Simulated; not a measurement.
# AlH4 (doublet): wave-function methods side by side at distance Al1–H4 along a hydrogen transfer = 1.685 Å, cc-pVDZ

Aim: climb from Hartree-Fock through coupled cluster and multireference methods for AlH4 (doublet) at one geometry and basis, and see what each rung misses.

Computed with an electronic-structure code, Gaussian basis. Level: cc-pVDZ, core rule «outside noble gas», up to 5 orbitals frozen.

To be run: UHF; CCSD(T) on ROHF; CCSD(T) on UHF; BCCD(T) on ROHF; CISD; CCSDT(Q) on ROHF; CCSDT(Q) on UHF; CCSDTQ on ROHF; CCSDTQ on UHF; CASSCF and MRCISD+Q, 3 electrons in 3 orbitals; CASSCF and NEVPT2, 3 electrons in 3 orbitals; Full CI.

8 further runs of the same task are left out: 8 for a known fault of the program.

### Step 1. What is computed

The geometry derives from fragments relaxed apart (PBE0/def2-TZVP) and kept rigid, so it is no stationary point. A hydrogen atom is moved between rigid fragments.

5 atoms, charge 0, spin multiplicity 2.

Atoms are counted from 1 here; the program's logs count them from 0.

Bond lengths: Al1–H2 1.586 Å, Al1–H3 1.586 Å, Al1–H4 1.685 Å. Angles: H2–Al1–H3 120.0°, H2–Al1–H4 120.0°, H3–Al1–H4 120.0°.

In the tables R marks a restricted open-shell determinant and U an unrestricted one; 'pair' is the active space of 3 electrons in 3 orbitals; energies count from the table's Hartree-Fock row.

### Step 2. UHF

The input, in.yaml:

```yaml
crystal:
  periodic: [false, false, false]
  atoms:
    - {symbol: Al, position_ang: [-0.101503, 0.000000, 0.000000]}
    - {symbol: H, position_ang: [-0.894427, 1.373384, 0.000000]}
    - {symbol: H, position_ang: [-0.894427, -1.373384, 0.000000]}
    - {symbol: H, position_ang: [1.583497, 0.000000, 0.000000]}
    - {symbol: H, position_ang: [2.922497, 0.000000, 0.000000]}
basis:
  gaussian: {orbitals: cc-pVDZ}
magnetization: {spin_polarized: true, initial_magnetization: 1}
hamiltonian: {xc: hf}
output: {orbitals: {seedname: orbitals}}
```

Run with:

```bash
> dft run in.yaml --threads 1 --pin off --events-out ev --progress --plain --max-ram 2816MiB --backend cpu
```

The program printed:

```text
Functional definition: HF
  name "HF"
  cite "Fock, Z. Phys. 61, 126 (1930) doi:10.1007/BF01340294"
  parent pbe
  exchange = exact_x
  correlation = 0
354 factors; integrals over basis functions are off by at most 1.7e-3 eV
mean field evaluation 1: about -6641.5894 eV, gradient 7.4e0 eV
mean field evaluation 2: about -6641.6067 eV, gradient 7.4e0 eV
mean field evaluation 4: about -6642.6577 eV, gradient 1.4e0 eV
mean field evaluation 8: about -6642.7146 eV, gradient 4.2e-2 eV
mean field -6642.71463232 eV, -244.1152601442 hartree, gradient 1.0e-5 eV, S^2 0.765903; 0 other end points of the search recorded, 0 dependent functions left out
reference -6642.71463232 eV, -244.1152601442 hartree; 9, 8 occupied and 29, 30 virtual orbitals, 354 factors
Total energy: -6642.71463232 eV, -244.1152601442 hartree
```

Run time: 0.24 s. Hardware: 1 thread of AMD EPYC 7R13, shared host.

From the report: ⟨S²⟩ of the determinant 0.766 (pure doublet: 0.75).

### Step 3. CCSD(T) on ROHF

in.yaml, as its differences from that of step 2:

```diff
@@ -10,4 +10,4 @@
   gaussian: {orbitals: cc-pVDZ}
-magnetization: {spin_polarized: true, initial_magnetization: 1}
-hamiltonian: {xc: hf}
-output: {orbitals: {seedname: orbitals}}
+magnetization: {spin_polarized: false, initial_magnetization: 1}
+correlation: {method: ccsd_t, electrons: outside_noble_gas}
+output: {forces: true}
```

Launched as before.

The program printed (excerpt; [...] marks lines left out):

```text
Functional definition: HF
  name "HF"
  cite "Fock, Z. Phys. 61, 126 (1930) doi:10.1007/BF01340294"
  parent pbe
[...]
354 factors; integrals over basis functions are off by at most 1.7e-3 eV
[...]
mean field -6642.62485805 eV, -244.1119610004 hartree, gradient 1.9e-6 eV, S^2 0.750000; 0 other end points of the search recorded, 0 dependent functions left out
5 core orbitals not correlated: weight in the atoms' cores, before any rotation towards them, 1.000 or more for the frozen orbitals, at most 0.000 for the correlated occupied ones
reference -6642.62485805 eV, -244.1119610004 hartree; 4, 3 occupied and 29, 30 virtual orbitals, 354 factors
second order -2.25365354 eV of doubles, -0.04461616 eV of singles
cycle   1  -2.81098386 eV  change   -5.1e-1 eV  update   5.7e-2
[...]
cycle  11  -3.04137094 eV  change   -5.9e-7 eV  update   3.2e-6
perturbative correction -0.04076491 eV, -0.0014980827 hartree
[...]
Total energy: -6645.70699390 eV, -244.2252274038 hartree
Atom 0 at    -0.101503     0.000000     0.000000 Å, force     0.261296    -0.000000     0.000000 eV/Å
Atom 1 at    -0.894427     1.373384     0.000000 Å, force    -0.003914     0.057776    -0.000000 eV/Å
Atom 2 at    -0.894427    -1.373384     0.000000 Å, force    -0.003914    -0.057776    -0.000000 eV/Å
Atom 3 at     1.583497     0.000000     0.000000 Å, force    -0.252455     0.000000    -0.000000 eV/Å
Atom 4 at     2.922497     0.000000     0.000000 Å, force    -0.001013     0.000000    -0.000000 eV/Å
Dipole moment:    -0.141933    -0.000000     0.000000 e Å
```

It took 1.2 s on 1 thread of AMD EPYC 7R13, shared host.

From the report: correlation -3.0821 eV; T1 0.027; largest double amplitude 0.04.

### Step 4. CCSD(T) on UHF

in.yaml, as its differences from that of step 3:

```diff
@@ -10,3 +10,3 @@
   gaussian: {orbitals: cc-pVDZ}
-magnetization: {spin_polarized: false, initial_magnetization: 1}
+magnetization: {spin_polarized: true, initial_magnetization: 1}
 correlation: {method: ccsd_t, electrons: outside_noble_gas}
```

Launched as before.

The program printed (excerpt; [...] marks lines left out):

```text
Functional definition: HF
  name "HF"
  cite "Fock, Z. Phys. 61, 126 (1930) doi:10.1007/BF01340294"
  parent pbe
[...]
354 factors; integrals over basis functions are off by at most 1.7e-3 eV
[...]
mean field -6642.71463232 eV, -244.1152601442 hartree, gradient 2.3e-6 eV, S^2 0.765903; 0 other end points of the search recorded, 0 dependent functions left out
5 core orbitals not correlated: weight in the atoms' cores, before any rotation towards them, 1.000 or more for the frozen orbitals, at most 0.000 for the correlated occupied ones
reference -6642.71463232 eV, -244.1152601442 hartree; 4, 3 occupied and 29, 30 virtual orbitals, 354 factors
second order -2.22275034 eV of doubles, -0.00000000 eV of singles
cycle   1  -2.72733248 eV  change   -5.0e-1 eV  update   5.5e-2
[...]
cycle  11  -2.95298329 eV  change   -1.5e-6 eV  update   2.7e-6
perturbative correction -0.03953415 eV, -0.0014528534 hartree
[...]
Total energy: -6645.70714977 eV, -244.2252331318 hartree
Atom 0 at    -0.101503     0.000000     0.000000 Å, force     0.260925     0.000000    -0.000000 eV/Å
Atom 1 at    -0.894427     1.373384     0.000000 Å, force    -0.004012     0.057750    -0.000000 eV/Å
Atom 2 at    -0.894427    -1.373384     0.000000 Å, force    -0.004012    -0.057750     0.000000 eV/Å
Atom 3 at     1.583497     0.000000     0.000000 Å, force    -0.251437    -0.000000     0.000000 eV/Å
Atom 4 at     2.922497     0.000000     0.000000 Å, force    -0.001464    -0.000000     0.000000 eV/Å
Dipole moment:    -0.141856     0.000000     0.000000 e Å
```

It took 0.98 s on 1 thread of AMD EPYC 7R13, shared host.

From the report: ⟨S²⟩ of the determinant 0.766 (pure doublet: 0.75); correlation -2.9925 eV; T1 0.015; largest double amplitude 0.04.

### Step 5. BCCD(T) on ROHF

in.yaml, as its differences from that of step 4:

```diff
@@ -10,4 +10,3 @@
   gaussian: {orbitals: cc-pVDZ}
-magnetization: {spin_polarized: true, initial_magnetization: 1}
-correlation: {method: ccsd_t, electrons: outside_noble_gas}
-output: {forces: true}
+magnetization: {spin_polarized: false, initial_magnetization: 1}
+correlation: {method: bccd_t, electrons: outside_noble_gas}
```

Same command.

The program printed (excerpt; [...] marks lines left out):

```text
Functional definition: HF
  name "HF"
  cite "Fock, Z. Phys. 61, 126 (1930) doi:10.1007/BF01340294"
  parent pbe
[...]
354 factors; integrals over basis functions are off by at most 1.7e-3 eV
[...]
mean field -6642.62485805 eV, -244.1119610004 hartree, gradient 1.9e-6 eV, S^2 0.750000; 0 other end points of the search recorded, 0 dependent functions left out
5 core orbitals not correlated: weight in the atoms' cores, before any rotation towards them, 1.000 or more for the frozen orbitals, at most 0.000 for the correlated occupied ones
reference -6642.62485805 eV, -244.1119610004 hartree; 4, 3 occupied and 29, 30 virtual orbitals, 354 factors
second order -2.25365354 eV of doubles, -0.04461616 eV of singles
cycle   1  -2.82598300 eV  change   -5.3e-1 eV  update   5.7e-2
[...]
cycle  11  -3.04167659 eV  change   -1.3e-6 eV  update   3.1e-6
perturbative correction -0.04107451 eV, -0.0015094606 hartree
Total energy: -6645.70760915 eV, -244.2252500140 hartree
```

Run time: 0.74 s. Hardware: 1 thread of AMD EPYC 7R13, shared host.

From the report: correlation -3.0828 eV; largest double amplitude 0.04.

### Step 6. CISD

in.yaml, as its differences from that of step 5:

```diff
@@ -11,2 +11,2 @@
 magnetization: {spin_polarized: false, initial_magnetization: 1}
-correlation: {method: bccd_t, electrons: outside_noble_gas}
+correlation: {active_space: {ras: {orbitals: [3, 1, 29], electrons: 7, max_holes: 2, max_particles: 2}, fixed_orbitals: true}}
```

Launched as before.

The program printed:

```text
Functional definition: HF
  name "HF"
  cite "Fock, Z. Phys. 61, 126 (1930) doi:10.1007/BF01340294"
  parent pbe
  exchange = exact_x
  correlation = 0
354 factors; integrals over basis functions are off by at most 1.7e-3 eV
mean field evaluation 1: about -6641.5598 eV, gradient 8.4e0 eV
mean field evaluation 2: about -6641.5772 eV, gradient 8.5e0 eV
mean field evaluation 4: about -6642.5723 eV, gradient 1.3e0 eV
mean field evaluation 8: about -6642.6248 eV, gradient 3.1e-2 eV
mean field -6642.62485805 eV, -244.1119610004 hartree, gradient 1.9e-6 eV, S^2 0.750000; 0 other end points of the search recorded, 0 dependent functions left out
reference -6642.62485805 eV, -244.1119610004 hartree; 9, 8 occupied and 29, 30 virtual orbitals, 354 factors
state -6645.54306493 eV, -244.2192031253 hartree
Total energy: -6645.54306493 eV, -244.2192031253 hartree
```

It took 0.64 s on 1 thread of AMD EPYC 7R13, shared host.

From the report: 6,194 determinants.

### Step 7. CCSDT(Q) on ROHF

in.yaml, as its differences from that of step 6:

```diff
@@ -11,2 +11,2 @@
 magnetization: {spin_polarized: false, initial_magnetization: 1}
-correlation: {active_space: {ras: {orbitals: [3, 1, 29], electrons: 7, max_holes: 2, max_particles: 2}, fixed_orbitals: true}}
+correlation: {method: ccsdt_q, electrons: outside_noble_gas}
```

Same command.

The program printed (excerpt; [...] marks lines left out):

```text
Functional definition: HF
  name "HF"
  cite "Fock, Z. Phys. 61, 126 (1930) doi:10.1007/BF01340294"
  parent pbe
[...]
681 factors; integrals over basis functions are off by at most 2.2e-7 eV
[...]
mean field -6642.62490495 eV, -244.1119627242 hartree, gradient 1.9e-6 eV, S^2 0.750000; 0 other end points of the search recorded, 0 dependent functions left out
5 core orbitals not correlated: weight in the atoms' cores, before any rotation towards them, 1.000 or more for the frozen orbitals, at most 0.000 for the correlated occupied ones
reference -6642.62490495 eV, -244.1119627242 hartree; 4, 3 occupied and 29, 30 virtual orbitals, 681 factors
second order -2.25370560 eV of doubles, -0.04461633 eV of singles
cycle   1  -2.81099354 eV  change   -5.1e-1 eV  update   5.9e-2
[...]
cycle  15  -3.09657798 eV  change    8.3e-7 eV  update   5.3e-7
perturbative correction -0.00106880 eV, -0.0000392775 hartree
Total energy: -6645.72255173 eV, -244.2257991437 hartree
```

Run time: 4.5 s. Hardware: 1 thread of AMD EPYC 7R13, shared host.

From the report: correlation -3.0976 eV; T1 0.027; largest double amplitude 0.04.

### Step 8. CCSDT(Q) on UHF

in.yaml, as its differences from that of step 7:

```diff
@@ -10,3 +10,3 @@
   gaussian: {orbitals: cc-pVDZ}
-magnetization: {spin_polarized: false, initial_magnetization: 1}
+magnetization: {spin_polarized: true, initial_magnetization: 1}
 correlation: {method: ccsdt_q, electrons: outside_noble_gas}
```

Same command.

The program printed (excerpt; [...] marks lines left out):

```text
Functional definition: HF
  name "HF"
  cite "Fock, Z. Phys. 61, 126 (1930) doi:10.1007/BF01340294"
  parent pbe
[...]
681 factors; integrals over basis functions are off by at most 2.2e-7 eV
[...]
mean field -6642.71467971 eV, -244.1152618856 hartree, gradient 2.3e-6 eV, S^2 0.765903; 0 other end points of the search recorded, 0 dependent functions left out
5 core orbitals not correlated: weight in the atoms' cores, before any rotation towards them, 1.000 or more for the frozen orbitals, at most 0.000 for the correlated occupied ones
reference -6642.71467971 eV, -244.1152618856 hartree; 4, 3 occupied and 29, 30 virtual orbitals, 681 factors
second order -2.22280191 eV of doubles, -0.00000000 eV of singles
cycle   1  -2.72734233 eV  change   -5.0e-1 eV  update   5.7e-2
[...]
cycle  16  -3.00692409 eV  change    9.2e-8 eV  update   2.4e-7
perturbative correction -0.00103427 eV, -0.0000380087 hartree
Total energy: -6645.72263807 eV, -244.2258023166 hartree
```

It took 4.1 s on 1 thread of AMD EPYC 7R13, shared host.

From the report: ⟨S²⟩ of the determinant 0.766 (pure doublet: 0.75); correlation -3.0080 eV; T1 0.016; largest double amplitude 0.04.

[end of part 1 of 2]
